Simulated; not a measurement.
**PO (quartet): wB97M-V, B2PLYP over vertical spin and charge gaps, def2-QZVPP**

Aim: run PO (quartet) with these functionals over vertical spin and charge gaps, and hold them against the top wave-function level at the same points.

Program: an electronic-structure code, Gaussian basis. Level of theory: def2-QZVPP, all electrons in the functionals, frozen cores in the correlation of double hybrids and RPA. These are calculated values, not measurements.

The runs, in order: wB97M-V, B2PLYP, at charge 0, quartet; charge 0, doublet; charge 0, sextet; charge 1, triplet; charge 1, quintet.

### 1 The geometry

The geometry is a PBE0/def2-TZVP stationary point (not a proven minimum).

2 atoms, charge 0, spin multiplicity 4.

Atoms are counted from 1 here; the program's logs count them from 0.

Bond lengths: O1–P2 1.719 Å.

Coordinates:

```
O     0.0000    0.0000    0.0000
P     0.0000    0.0000    1.7189
```

No dispersion term is added; wB97M-V holds VV10 nonlocal correlation.

The geometry shown and the zero of energy belong to the point charge 0, quartet. The yardstick, UCCSD(T), and other wave-function levels (R restricted, U unrestricted, valence and pair active spaces) come from earlier runs.

### 2 wB97M-V, charge 0, quartet

File in.yaml:

```yaml
crystal:
  periodic: [false, false, false]
  atoms:
    - {symbol: O, position_ang: [0.000000, 0.000000, 0.000000]}
    - {symbol: P, position_ang: [0.000000, 0.000000, 1.718900]}
basis:
  gaussian: {orbitals: "def2-QZVPP.json"}
magnetization: {spin_polarized: true, initial_magnetization: 3}
hamiltonian: {xc: {name: wB97M-V}}
output: {orbitals: {seedname: orbitals}}
```

Command:

```bash
$ dft run in.yaml --threads 1 --pin off --events-out ev --progress --plain --max-ram 2393MiB
```

The log of the run:

```text
Functional definition: wB97M-V
  name "wB97M-V"
  cite "Mardirossian & Head-Gordon, J. Chem. Phys. 144, 214110 (2016) doi:10.1063/1.4952647"
  cite "Becke, J. Chem. Phys. 107, 8554 (1997) doi:10.1063/1.475007"
  cite "Vydrov & Van Voorhis, J. Chem. Phys. 133, 244103 (2010) doi:10.1063/1.3521275"
  # Of w^i u^j: cxij and so on, Table III.
  parameter omega = 0.3/bohr
  parameter cx = 0.15
  parameter cx01 = 1.007
  parameter cx10 = 0.259
  parameter css00 = 0.443
  parameter css04 = -1.437
  parameter css10 = -4.535
  parameter css20 = -3.390
  parameter css43 = 4.278
  parameter cos00 = 1.000
  parameter cos10 = 1.358
  parameter cos20 = 2.924
  parameter cos21 = -8.812
  parameter cos60 = -1.390
  parameter cos61 = 9.142
  parameter b = 6.0
  parameter c = 0.01
  gx(w, u) = 1 - cx + cx01*u + cx10*w
  gss(w, u) = css00 + css04*u^4 + css10*w + css20*w^2 + css43*w^4*u^3
  gos(w, u) = cos00 + cos10*w + (cos20 + cos21*u)*w^2 + (cos60 + cos61*u)*w^6
  exchange = spin_sum(e_x_unif_sr(omega)*gx(b97_w, b97_u_x)) + cx*exact_x_sr(omega) + exact_x_lr(omega)
  correlation = spin_sum(e_c_pw_mod_same_spin*gss(b97_w, b97_u_same))
      + integral(e_c_pw_mod_opposite_spin*gos(b97_w_opposite, b97_u_opposite)) + vv10(b, c)
520 factors; their error is unknown
102 factors; integrals over basis functions are off by at most 5.3e-5 eV
mean field evaluation 1: about -11328.4299 eV, gradient 2.4e1 eV
mean field evaluation 2: about -11323.7479 eV, gradient 4.3e1 eV
mean field evaluation 4: about -11330.8281 eV, gradient 4.8e-1 eV
mean field evaluation 8: about -11330.8354 eV, gradient 5.5e-2 eV
mean field evaluation 16: about -11330.8440 eV, gradient 2.3e-4 eV
mean field evaluation 32: about -11331.8173 eV, gradient 7.5e-2 eV
mean field -11331.81729851 eV, -416.4366047386 hartree, gradient 4.8e-5 eV, S^2 3.756797; 4 other end points of the search recorded, 0 dependent functions left out
reference -11331.81732901 eV, -416.4366058595 hartree; 13, 10 occupied and 114, 117 virtual orbitals, 520 factors
Total energy: -11331.81732901 eV, -416.4366058595 hartree
```

It took 29 s on 1 thread of Arm Neoverse V2, shared host; peak memory 0.32 GiB.

From the report: ⟨S²⟩ of the determinant 3.757 (pure quartet: 3.75).

### 3 wB97M-V, charge 0, doublet

Changes to in.yaml since step 2:

```diff
@@ -7,3 +7,3 @@
   gaussian: {orbitals: "def2-QZVPP.json"}
-magnetization: {spin_polarized: true, initial_magnetization: 3}
+magnetization: {spin_polarized: true, initial_magnetization: 1}
 hamiltonian: {xc: {name: wB97M-V}}
```

Launched as before.

The log of the run:

```text
Functional definition: wB97M-V
  name "wB97M-V"
  cite "Mardirossian & Head-Gordon, J. Chem. Phys. 144, 214110 (2016) doi:10.1063/1.4952647"
  cite "Becke, J. Chem. Phys. 107, 8554 (1997) doi:10.1063/1.475007"
  cite "Vydrov & Van Voorhis, J. Chem. Phys. 133, 244103 (2010) doi:10.1063/1.3521275"
  # Of w^i u^j: cxij and so on, Table III.
  parameter omega = 0.3/bohr
  parameter cx = 0.15
  parameter cx01 = 1.007
  parameter cx10 = 0.259
  parameter css00 = 0.443
  parameter css04 = -1.437
  parameter css10 = -4.535
  parameter css20 = -3.390
  parameter css43 = 4.278
  parameter cos00 = 1.000
  parameter cos10 = 1.358
  parameter cos20 = 2.924
  parameter cos21 = -8.812
  parameter cos60 = -1.390
  parameter cos61 = 9.142
  parameter b = 6.0
  parameter c = 0.01
  gx(w, u) = 1 - cx + cx01*u + cx10*w
  gss(w, u) = css00 + css04*u^4 + css10*w + css20*w^2 + css43*w^4*u^3
  gos(w, u) = cos00 + cos10*w + (cos20 + cos21*u)*w^2 + (cos60 + cos61*u)*w^6
  exchange = spin_sum(e_x_unif_sr(omega)*gx(b97_w, b97_u_x)) + cx*exact_x_sr(omega) + exact_x_lr(omega)
  correlation = spin_sum(e_c_pw_mod_same_spin*gss(b97_w, b97_u_same))
      + integral(e_c_pw_mod_opposite_spin*gos(b97_w_opposite, b97_u_opposite)) + vv10(b, c)
520 factors; their error is unknown
102 factors; integrals over basis functions are off by at most 5.3e-5 eV
mean field evaluation 1: about -11327.3569 eV, gradient 4.0e1 eV
mean field evaluation 2: about -11288.1507 eV, gradient 1.0e2 eV
mean field evaluation 4: about -11333.9984 eV, gradient 1.5e0 eV
mean field evaluation 8: about -11334.0160 eV, gradient 1.0e-1 eV
mean field evaluation 16: about -11334.0166 eV, gradient 2.6e-3 eV
mean field evaluation 32: about -11333.6302 eV, gradient 2.4e0 eV
mean field -11334.01655242 eV, -416.5174258291 hartree, gradient 1.4e-5 eV, S^2 0.754329; 2 other end points of the search recorded, 0 dependent functions left out
reference -11334.01658395 eV, -416.5174269879 hartree; 12, 11 occupied and 115, 116 virtual orbitals, 520 factors
Total energy: -11334.01658395 eV, -416.5174269879 hartree
```

It took 17 s on 1 thread of Arm Neoverse V2, shared host; peak memory 0.3 GiB.

From the report: ⟨S²⟩ of the determinant 0.754 (pure doublet: 0.75).

From charge 0, quartet: -212.2 kJ/mol.

### 4 wB97M-V, charge 0, sextet

Changes to in.yaml since step 3:

```diff
@@ -7,3 +7,3 @@
   gaussian: {orbitals: "def2-QZVPP.json"}
-magnetization: {spin_polarized: true, initial_magnetization: 1}
+magnetization: {spin_polarized: true, initial_magnetization: 5}
 hamiltonian: {xc: {name: wB97M-V}}
```

Same command.

The log of the run:

```text
Functional definition: wB97M-V
  name "wB97M-V"
  cite "Mardirossian & Head-Gordon, J. Chem. Phys. 144, 214110 (2016) doi:10.1063/1.4952647"
  cite "Becke, J. Chem. Phys. 107, 8554 (1997) doi:10.1063/1.475007"
  cite "Vydrov & Van Voorhis, J. Chem. Phys. 133, 244103 (2010) doi:10.1063/1.3521275"
  # Of w^i u^j: cxij and so on, Table III.
  parameter omega = 0.3/bohr
  parameter cx = 0.15
  parameter cx01 = 1.007
  parameter cx10 = 0.259
  parameter css00 = 0.443
  parameter css04 = -1.437
  parameter css10 = -4.535
  parameter css20 = -3.390
  parameter css43 = 4.278
  parameter cos00 = 1.000
  parameter cos10 = 1.358
  parameter cos20 = 2.924
  parameter cos21 = -8.812
  parameter cos60 = -1.390
  parameter cos61 = 9.142
  parameter b = 6.0
  parameter c = 0.01
  gx(w, u) = 1 - cx + cx01*u + cx10*w
  gss(w, u) = css00 + css04*u^4 + css10*w + css20*w^2 + css43*w^4*u^3
  gos(w, u) = cos00 + cos10*w + (cos20 + cos21*u)*w^2 + (cos60 + cos61*u)*w^6
  exchange = spin_sum(e_x_unif_sr(omega)*gx(b97_w, b97_u_x)) + cx*exact_x_sr(omega) + exact_x_lr(omega)
  correlation = spin_sum(e_c_pw_mod_same_spin*gss(b97_w, b97_u_same))
      + integral(e_c_pw_mod_opposite_spin*gos(b97_w_opposite, b97_u_opposite)) + vv10(b, c)
520 factors; their error is unknown
102 factors; integrals over basis functions are off by at most 5.3e-5 eV
mean field evaluation 1: about -11324.5812 eV, gradient 7.2e0 eV
mean field evaluation 2: about -11324.9884 eV, gradient 3.4e0 eV
mean field evaluation 4: about -11325.1045 eV, gradient 1.0e0 eV
mean field evaluation 8: about -11325.1229 eV, gradient 5.6e-2 eV
mean field evaluation 16: about -11325.1310 eV, gradient 7.2e-5 eV
mean field -11325.13097977 eV, -416.1908870572 hartree, gradient 3.2e-5 eV, S^2 8.756888; 1 other end points of the search recorded, 0 dependent functions left out
reference -11325.13100923 eV, -416.1908881397 hartree; 14, 9 occupied and 113, 118 virtual orbitals, 520 factors
Total energy: -11325.13100923 eV, -416.1908881397 hartree
```

It took 16 s on 1 thread of Arm Neoverse V2, shared host; peak memory 0.3 GiB.

From the report: ⟨S²⟩ of the determinant 8.757 (pure sextet: 8.75).

From charge 0, quartet: +645.1 kJ/mol.

### 5 wB97M-V, charge 1, triplet

Changes to in.yaml since step 4:

```diff
@@ -7,3 +7,4 @@
   gaussian: {orbitals: "def2-QZVPP.json"}
-magnetization: {spin_polarized: true, initial_magnetization: 5}
+total_charge: 1
+magnetization: {spin_polarized: true, initial_magnetization: 2}
 hamiltonian: {xc: {name: wB97M-V}}
```

Same command.

The log of the run:

```text
Functional definition: wB97M-V
  name "wB97M-V"
  cite "Mardirossian & Head-Gordon, J. Chem. Phys. 144, 214110 (2016) doi:10.1063/1.4952647"
  cite "Becke, J. Chem. Phys. 107, 8554 (1997) doi:10.1063/1.475007"
  cite "Vydrov & Van Voorhis, J. Chem. Phys. 133, 244103 (2010) doi:10.1063/1.3521275"
  # Of w^i u^j: cxij and so on, Table III.
  parameter omega = 0.3/bohr
  parameter cx = 0.15
  parameter cx01 = 1.007
  parameter cx10 = 0.259
  parameter css00 = 0.443
  parameter css04 = -1.437
  parameter css10 = -4.535
  parameter css20 = -3.390
  parameter css43 = 4.278
  parameter cos00 = 1.000
  parameter cos10 = 1.358
  parameter cos20 = 2.924
  parameter cos21 = -8.812
  parameter cos60 = -1.390
  parameter cos61 = 9.142
  parameter b = 6.0
  parameter c = 0.01
  gx(w, u) = 1 - cx + cx01*u + cx10*w
  gss(w, u) = css00 + css04*u^4 + css10*w + css20*w^2 + css43*w^4*u^3
  gos(w, u) = cos00 + cos10*w + (cos20 + cos21*u)*w^2 + (cos60 + cos61*u)*w^6
  exchange = spin_sum(e_x_unif_sr(omega)*gx(b97_w, b97_u_x)) + cx*exact_x_sr(omega) + exact_x_lr(omega)
  correlation = spin_sum(e_c_pw_mod_same_spin*gss(b97_w, b97_u_same))
      + integral(e_c_pw_mod_opposite_spin*gos(b97_w_opposite, b97_u_opposite)) + vv10(b, c)
520 factors; their error is unknown
102 factors; integrals over basis functions are off by at most 5.3e-5 eV
mean field evaluation 1: about -11299.3634 eV, gradient 7.3e1 eV
mean field evaluation 2: about -11160.1616 eV, gradient 1.6e2 eV
mean field evaluation 4: about -11320.9534 eV, gradient 5.5e0 eV
mean field evaluation 8: about -11321.1552 eV, gradient 2.8e-1 eV
mean field evaluation 16: about -11321.1654 eV, gradient 5.0e-3 eV
mean field evaluation 32: about -11322.5011 eV, gradient 1.4e-1 eV
mean field -11322.50006241 eV, -416.0942026272 hartree, gradient 6.1e-6 eV, S^2 2.007643; 4 other end points of the search recorded, 0 dependent functions left out
reference -11322.50009568 eV, -416.0942038501 hartree; 12, 10 occupied and 115, 117 virtual orbitals, 520 factors
Total energy: -11322.50009568 eV, -416.0942038501 hartree
```

Run time: 26 s. Hardware: 1 thread of Arm Neoverse V2, shared host; peak memory 0.31 GiB.

From the report: ⟨S²⟩ of the determinant 2.008 (pure triplet: 2.00).

From charge 0, quartet: +899.0 kJ/mol.

### 6 wB97M-V, charge 1, quintet

Changes to in.yaml since step 5:

```diff
@@ -8,3 +8,3 @@
 total_charge: 1
-magnetization: {spin_polarized: true, initial_magnetization: 2}
+magnetization: {spin_polarized: true, initial_magnetization: 4}
 hamiltonian: {xc: {name: wB97M-V}}
```

Launched as before.

The log of the run:

```text
Functional definition: wB97M-V
  name "wB97M-V"
  cite "Mardirossian & Head-Gordon, J. Chem. Phys. 144, 214110 (2016) doi:10.1063/1.4952647"
  cite "Becke, J. Chem. Phys. 107, 8554 (1997) doi:10.1063/1.475007"
  cite "Vydrov & Van Voorhis, J. Chem. Phys. 133, 244103 (2010) doi:10.1063/1.3521275"
  # Of w^i u^j: cxij and so on, Table III.
  parameter omega = 0.3/bohr
  parameter cx = 0.15
  parameter cx01 = 1.007
  parameter cx10 = 0.259
  parameter css00 = 0.443
  parameter css04 = -1.437
  parameter css10 = -4.535
  parameter css20 = -3.390
  parameter css43 = 4.278
  parameter cos00 = 1.000
  parameter cos10 = 1.358
  parameter cos20 = 2.924
  parameter cos21 = -8.812
  parameter cos60 = -1.390
  parameter cos61 = 9.142
  parameter b = 6.0
  parameter c = 0.01
  gx(w, u) = 1 - cx + cx01*u + cx10*w
  gss(w, u) = css00 + css04*u^4 + css10*w + css20*w^2 + css43*w^4*u^3
  gos(w, u) = cos00 + cos10*w + (cos20 + cos21*u)*w^2 + (cos60 + cos61*u)*w^6
  exchange = spin_sum(e_x_unif_sr(omega)*gx(b97_w, b97_u_x)) + cx*exact_x_sr(omega) + exact_x_lr(omega)
  correlation = spin_sum(e_c_pw_mod_same_spin*gss(b97_w, b97_u_same))
      + integral(e_c_pw_mod_opposite_spin*gos(b97_w_opposite, b97_u_opposite)) + vv10(b, c)
520 factors; their error is unknown
102 factors; integrals over basis functions are off by at most 5.3e-5 eV
mean field evaluation 1: about -11313.2662 eV, gradient 3.8e1 eV
mean field evaluation 2: about -11308.8056 eV, gradient 5.1e1 eV
mean field evaluation 4: about -11318.7784 eV, gradient 1.1e0 eV
mean field evaluation 8: about -11318.7909 eV, gradient 7.6e-2 eV
mean field evaluation 16: about -11318.7989 eV, gradient 1.4e-4 eV
mean field evaluation 32: about -11318.7991 eV, gradient 3.1e-1 eV
mean field evaluation 64: about -11318.7975 eV, gradient 4.5e-2 eV
mean field -11318.79958316 eV, -415.9582125231 hartree, gradient 5.0e-6 eV, S^2 6.009470; 4 other end points of the search recorded, 0 dependent functions left out
reference -11318.79961546 eV, -415.9582137103 hartree; 13, 9 occupied and 114, 118 virtual orbitals, 520 factors
Total energy: -11318.79961546 eV, -415.9582137103 hartree
```

It took 48 s on 1 thread of Arm Neoverse V2, shared host; peak memory 0.31 GiB.

From the report: ⟨S²⟩ of the determinant 6.009 (pure quintet: 6.00).

From charge 0, quartet: +1256.0 kJ/mol.

[end of part 1 of 2]
